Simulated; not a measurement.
## VPt₂: computed properties

Method: DFT PBE, scalar-relativistic, plane waves, PAW.

Settings: cutoff 420 eV, Γ-centred mesh 18×18×18 on the computed 3-atom cell, Gaussian smearing of 0.10 eV; no spin polarisation.

The structure is relaxed at this level of theory with its symmetry kept. Whether it is the stable form of this composition wasn't checked.

```xyz
3
Lattice="-1.3710 1.9115 4.2087 1.3710 -1.9115 4.2087 1.3710 1.9115 -4.2087" Properties=species:S:1:pos:R:3 pbc="T T T"
V     0.0000    0.0000    0.0000
Pt    0.0000    0.0000    2.8584
Pt    0.0000    0.0000    5.5589
```

* Space group: Immm (No. 71)
* Volume per atom: 14.71 Å³
* Formation energy from the elements' standard states (uncorrected): -0.553 eV/atom
* Kohn–Sham band gap: none (metal)
* Density of states at the Fermi level: 2.21 states/eV per cell
* Löwdin character within 0.5 eV of the Fermi level: V 3d 61 %, Pt 5d 30 %, unprojected 5 %
* Bulk modulus: 246 GPa
* Its pressure derivative: 5.1
* Bader charges (e): V (1 in the cell) 1.22, Pt (2 in the cell) -0.61

Spin-orbit coupling is left out, which matters for the bands of heavy elements.

A ferromagnetic start lost its moments in a first run, so spin was left out; other magnetic orders weren't tried.

Timing: 7 of the runs behind this took 4.2 s to 3.4 min of wall time each (median 3.1 min), on one thread (processor not recorded). For example: PBE single point, 2.9 min; PBE fixed-volume relaxation (4 runs), 3.1 to 3.4 min each. Each time covers all that its run computed. The program was a development build.
